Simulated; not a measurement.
# CHS radical: one molecule under many settings

Aim: run CHS radical under a spread of inputs, and see what each costs and gives.

The runs use an electronic-structure code, Gaussian basis; the settings change from run to run.

**1. The relaxed structure**

The structure was relaxed beforehand with PBE0-D4 in a triple-zeta def2 set.

SMILES `[CH]=S`, 3 atoms, charge 0, spin multiplicity 2.

Atoms are counted from 1 here; the program's logs count them from 0.

Bond lengths: C1–S2 1.552 Å, C1–H3 1.090 Å. Angles: S2–C1–H3 133.0°.

**2. HSE06/aug-pcseg-2**

This run has D3(BJ) dispersion.

File in.yaml:

```yaml
crystal:
  periodic: [false, false, false]
  atoms:
    - {symbol: C, position_ang: [-0.151549, 0.343815, -0.042860]}
    - {symbol: S, position_ang: [1.141951, -0.221280, 0.601777]}
    - {symbol: H, position_ang: [-0.990402, -0.122535, -0.558918]}
basis:
  gaussian: {orbitals: aug-pcseg-2}
magnetization: {spin_polarized: true, initial_magnetization: 1}
hamiltonian: {xc: {name: HSE06}, dispersion: d3bj}
output: {forces: true}
```

Launch:

```
$ dft run in.yaml --threads 2 --pin off --events-out ev --progress --plain --max-ram 32768MiB --backend cpu
```

The log of the run:

```text
Functional definition: HSE06
  name "HSE06"
  cite "Heyd, Scuseria & Ernzerhof, J. Chem. Phys. 118, 8207 (2003) doi:10.1063/1.1564060"
  cite "Krukau, Vydrov, Izmaylov & Scuseria, J. Chem. Phys. 125, 224106 (2006) doi:10.1063/1.2404663"
  cite "Heyd & Scuseria, J. Chem. Phys. 120, 7274 (2004) doi:10.1063/1.1668634"
  cite "Ernzerhof & Perdew, J. Chem. Phys. 109, 3313 (1998) doi:10.1063/1.476928"
  cite "Perdew, Burke & Ernzerhof, Phys. Rev. Lett. 77, 3865 (1996) doi:10.1103/PhysRevLett.77.3865"
  parent pbe
  parameter a = 0.25
  parameter omega = 0.11/bohr
  # The whole range is PBE's own exchange, as in plane waves. The composition of these papers is wPBEh.
  exchange = pbe_x - a*pbe_x_sr(omega) + a*exact_x_sr(omega)
  correlation = pbe_c
594 factors; their error is unknown
66 factors; integrals over basis functions are off by at most 9.3e-6 eV
mean field evaluation 1: about -11875.1949 eV, gradient 3.6e1 eV
mean field evaluation 2: about -11853.7063 eV, gradient 6.4e1 eV
mean field evaluation 4: about -11881.5209 eV, gradient 2.8e0 eV
mean field evaluation 8: about -11881.6124 eV, gradient 1.6e-1 eV
mean field evaluation 16: about -11881.6129 eV, gradient 3.3e-4 eV
mean field -11881.61285395 eV, -436.6412187363 hartree, gradient 2.1e-5 eV, S^2 0.757921; 1 other end points of the search recorded, 0 dependent functions left out
the calculation of the forces begins
reference -11881.61290698 eV, -436.6412206852 hartree; 12, 11 occupied and 107, 108 virtual orbitals, 594 factors
Total energy: -11881.63613660 eV, -436.6420743579 hartree
Atom 0 at    -0.151549     0.343815    -0.042860 Å, force    -0.100582     0.020759    -0.052855 eV/Å
Atom 1 at     1.141951    -0.221280     0.601777 Å, force     0.073945    -0.033589     0.036701 eV/Å
Atom 2 at    -0.990402    -0.122535    -0.558918 Å, force     0.026637     0.012830     0.016154 eV/Å
Dipole moment:    -0.127310    -0.142595    -0.086772 e Å
```

Wall time 1.9 s (2 threads of AMD EPYC 7R13, shared host).

Largest force 0.116 eV/Å, dipole 1.01 D, ⟨S²⟩ 0.758.

**3. BCCD(T)/6-31G***

This run has a point charge of 1.00 e beside it, 2 DIIS vectors.

in.yaml: that of step 2 with these lines changed.

```diff
@@ -7,5 +7,5 @@
 basis:
-  gaussian: {orbitals: aug-pcseg-2}
+  gaussian: {orbitals: "6-31G*", point_charges: [{charge: 1.00, position_ang: [6.082, -0.259, 0.802]}]}
 magnetization: {spin_polarized: true, initial_magnetization: 1}
-hamiltonian: {xc: {name: HSE06}, dispersion: d3bj}
-output: {forces: true}
+hamiltonian: {xc: {name: HF}}
+correlation: {method: bccd_t, diis_vectors: 2}
```

The command is unchanged.

The log of the run:

```text
Functional definition: HF
  name "HF"
  cite "Fock, Z. Phys. 61, 126 (1930) doi:10.1007/BF01340294"
  parent pbe
  exchange = exact_x
  correlation = 0
344 factors; integrals over basis functions are off by at most 4.6e-4 eV
mean field evaluation 1: about -11860.2034 eV, gradient 9.0e0 eV
mean field evaluation 2: about -11860.2362 eV, gradient 9.0e0 eV
mean field evaluation 4: about -11860.9151 eV, gradient 2.5e0 eV
mean field evaluation 8: about -11860.9938 eV, gradient 3.9e-1 eV
mean field evaluation 16: about -11861.0634 eV, gradient 1.0e-1 eV
mean field evaluation 32: about -11861.0133 eV, gradient 3.3e-1 eV
mean field evaluation 64: about -11860.9022 eV, gradient 1.4e0 eV
mean field evaluation 96: about -11860.2160 eV, gradient 4.6e-1 eV
mean field evaluation 128: about -11857.3739 eV, gradient 2.2e0 eV
mean field evaluation 160: about -11857.2870 eV, gradient 3.4e0 eV
mean field evaluation 192: about -11850.5346 eV, gradient 3.3e0 eV
mean field evaluation 224: about -11859.7263 eV, gradient 4.6e-1 eV
mean field -11861.06411564 eV, -435.8860665317 hartree, gradient 4.7e-6 eV, S^2 0.959616; 8 other end points of the search recorded, 0 dependent functions left out
determinant -11861.06411564 eV, -435.8860665317 hartree, with singles and doubles -11867.85254400 eV, -436.1355366726 hartree
determinant -11860.22867086 eV, -435.8553645023 hartree, with singles and doubles -11866.79749513 eV, -436.0967643419 hartree
determinant -11857.64392795 eV, -435.7603769523 hartree, with singles and doubles -11863.54124841 eV, -435.9770994819 hartree
6 core orbitals not correlated: weight in the atoms' cores, before any rotation towards them, 1.000 or more for the frozen orbitals, at most 0.000 for the correlated occupied ones
reference -11861.06411564 eV, -435.8860665317 hartree; 6, 5 occupied and 24, 25 virtual orbitals, 344 factors
second order -5.88484119 eV of doubles, -0.00000000 eV of singles
cycle   1  -6.75079551 eV  change    3.8e-2 eV  update   3.2e-2
cycle   2  -6.77086174 eV  change   -2.0e-2 eV  update   1.3e-2
cycle   3  -6.75671030 eV  change    1.4e-2 eV  update   9.6e-3
cycle   4  -6.75530998 eV  change    1.4e-3 eV  update   5.1e-3
cycle   5  -6.75350795 eV  change    1.8e-3 eV  update   2.4e-3
cycle   6  -6.75445962 eV  change   -9.5e-4 eV  update   8.3e-4
cycle   7  -6.75455570 eV  change   -9.6e-5 eV  update   3.5e-4
cycle   8  -6.75452966 eV  change    2.6e-5 eV  update   2.0e-4
cycle   9  -6.75464549 eV  change   -1.2e-4 eV  update   1.1e-4
cycle  10  -6.75464446 eV  change    1.0e-6 eV  update   7.7e-5
cycle  11  -6.75470428 eV  change   -6.0e-5 eV  update   5.0e-5
cycle  12  -6.75472160 eV  change   -1.7e-5 eV  update   3.6e-5
cycle  13  -6.75475526 eV  change   -3.4e-5 eV  update   2.4e-5
cycle  14  -6.75475271 eV  change    2.5e-6 eV  update   1.4e-5
cycle  15  -6.75476070 eV  change   -8.0e-6 eV  update   1.0e-5
cycle  16  -6.75475564 eV  change    5.1e-6 eV  update   6.2e-6
perturbative correction -0.34635135 eV, -0.0127281774 hartree
Total energy: -11868.16522263 eV, -436.1470274005 hartree
```

It took 1.9 s on 2 threads of AMD EPYC 7R13, shared host.

⟨S²⟩ 0.960. The spin excess of 0.21 shows a contaminated determinant.

**4. wPBEh/ANO-RCC-VTZP**

File in.yaml:

```yaml
crystal:
  periodic: [false, false, false]
  atoms:
    - {symbol: C, position_ang: [-0.151549, 0.343815, -0.042860]}
    - {symbol: S, position_ang: [1.141951, -0.221280, 0.601777]}
    - {symbol: H, position_ang: [-0.990402, -0.122535, -0.558918]}
basis:
  gaussian: {orbitals: ANO-RCC-VTZP}
magnetization: {spin_polarized: true, initial_magnetization: 1}
hamiltonian: {xc: {name: wPBEh}}
output: {forces: true}
```

The command is unchanged.

The log of the run:

```text
Functional definition: wPBEh
  name "wPBEh"
  cite "Heyd, Scuseria & Ernzerhof, J. Chem. Phys. 118, 8207 (2003) doi:10.1063/1.1564060"
  cite "Krukau, Vydrov, Izmaylov & Scuseria, J. Chem. Phys. 125, 224106 (2006) doi:10.1063/1.2404663"
  cite "Heyd & Scuseria, J. Chem. Phys. 120, 7274 (2004) doi:10.1063/1.1668634"
  cite "Ernzerhof & Perdew, J. Chem. Phys. 109, 3313 (1998) doi:10.1063/1.476928"
  cite "Perdew, Burke & Ernzerhof, Phys. Rev. Lett. 77, 3865 (1996) doi:10.1103/PhysRevLett.77.3865"
  parent pbe
  parameter a = 0.25
  parameter omega = 0.11/bohr
  exchange = wpbe_x - a*pbe_x_sr(omega) + a*exact_x_sr(omega)
  correlation = pbe_c
636 factors; their error is unknown
39 factors; integrals over basis functions are off by at most 4.8e-5 eV
mean field evaluation 1: about -11907.4119 eV, gradient 3.2e1 eV
mean field evaluation 2: about -11892.6436 eV, gradient 5.5e1 eV
mean field evaluation 4: about -11912.4765 eV, gradient 2.7e0 eV
mean field evaluation 8: about -11912.5932 eV, gradient 8.9e-2 eV
mean field evaluation 16: about -11912.5935 eV, gradient 1.4e-4 eV
mean field -11912.59349394 eV, -437.7797362563 hartree, gradient 4.1e-5 eV, S^2 0.758251; 1 other end points of the search recorded, 0 dependent functions left out
the calculation of the forces begins
reference -11912.59353733 eV, -437.7797378508 hartree; 12, 11 occupied and 66, 67 virtual orbitals, 636 factors
Total energy: -11912.59353733 eV, -437.7797378508 hartree
Relativity: scalar
Atom 0 at    -0.151549     0.343815    -0.042860 Å, force    -0.179022     0.068176    -0.090399 eV/Å
Atom 1 at     1.141951    -0.221280     0.601777 Å, force     0.138235    -0.072375     0.067481 eV/Å
Atom 2 at    -0.990402    -0.122535    -0.558918 Å, force     0.040787     0.004199     0.022918 eV/Å
Dipole moment:    -0.126319    -0.141357    -0.086081 e Å
```

It took 1.9 s on 2 threads of AMD EPYC 7R13, shared host.

Largest force 0.212 eV/Å, dipole 1.00 D, ⟨S²⟩ 0.758.

**5. r2SCANh/def2-TZVPD**

Options: a point charge of -1.00 e beside it, D3(BJ) dispersion.

in.yaml: that of step 4 with these lines changed.

```diff
@@ -7,5 +7,5 @@
 basis:
-  gaussian: {orbitals: ANO-RCC-VTZP}
+  gaussian: {orbitals: def2-TZVPD, point_charges: [{charge: -1.00, position_ang: [6.007, -0.170, -0.200]}]}
 magnetization: {spin_polarized: true, initial_magnetization: 1}
-hamiltonian: {xc: {name: wPBEh}}
+hamiltonian: {xc: {name: r2SCANh}, dispersion: d3bj}
 output: {forces: true}
```

Launched as before.

The log of the run:

```text
Warning: the engine holds no damping parameters fitted to this dispersion correction and functional, so the run takes those fitted to r2scanh beside the three-body term, which d3bj leaves out (hamiltonian.dispersion, under Limitations)
Functional definition: r2SCANh
  name "r2SCANh"
  cite "Bursch, Neugebauer, Ehlert & Grimme, J. Chem. Phys. 156, 134105 (2022) doi:10.1063/5.0086040"
  cite "Furness, Kaplan, Ning, Perdew & Sun, J. Phys. Chem. Lett. 11, 8208 (2020) doi:10.1021/acs.jpclett.0c02405"
  cite "Furness, Kaplan, Ning, Perdew & Sun, J. Phys. Chem. Lett. 11, 9248 (2020) doi:10.1021/acs.jpclett.0c03077"
  parent r2scan
  parameter a = 0.1
  parameter k0 = 0.174
  parameter k1 = 0.065
  parameter a1 = 4.9479
  exchange = (1 - a)*r2scan_x(k0 = k0, k1 = k1, a1 = a1) + a*exact_x
  correlation = r2scan_c
518 factors; their error is unknown
mean field evaluation 1: about -11878.2828 eV, gradient 3.7e1 eV
mean field evaluation 2: about -11856.9425 eV, gradient 6.6e1 eV
mean field evaluation 4: about -11885.3469 eV, gradient 2.4e0 eV
mean field evaluation 8: about -11885.3815 eV, gradient 1.7e-1 eV
mean field evaluation 16: about -11885.3818 eV, gradient 2.2e-3 eV
mean field -11885.38177666 eV, -436.7797240912 hartree, gradient 4.2e-5 eV, S^2 0.758960; 2 other end points of the search recorded, 0 dependent functions left out
the calculation of the forces begins
reference -11885.38179116 eV, -436.7797246239 hartree; 12, 11 occupied and 80, 81 virtual orbitals, 518 factors
Total energy: -11885.39114472 eV, -436.7800683611 hartree
Atom 0 at    -0.151549     0.343815    -0.042860 Å, force    -0.039746     0.001370     0.067729 eV/Å
Atom 1 at     1.141951    -0.221280     0.601777 Å, force     0.027861     0.034415    -0.045681 eV/Å
Atom 2 at    -0.990402    -0.122535    -0.558918 Å, force     0.049268    -0.022345    -0.027622 eV/Å
Dipole moment:     0.052823    -0.162557    -0.074757 e Å
```

Wall time 2.1 s (2 threads of AMD EPYC 7R13, shared host).

Largest force 0.079 eV/Å, dipole 0.90 D, ⟨S²⟩ 0.759.

(Continued in part 2 of 2.)
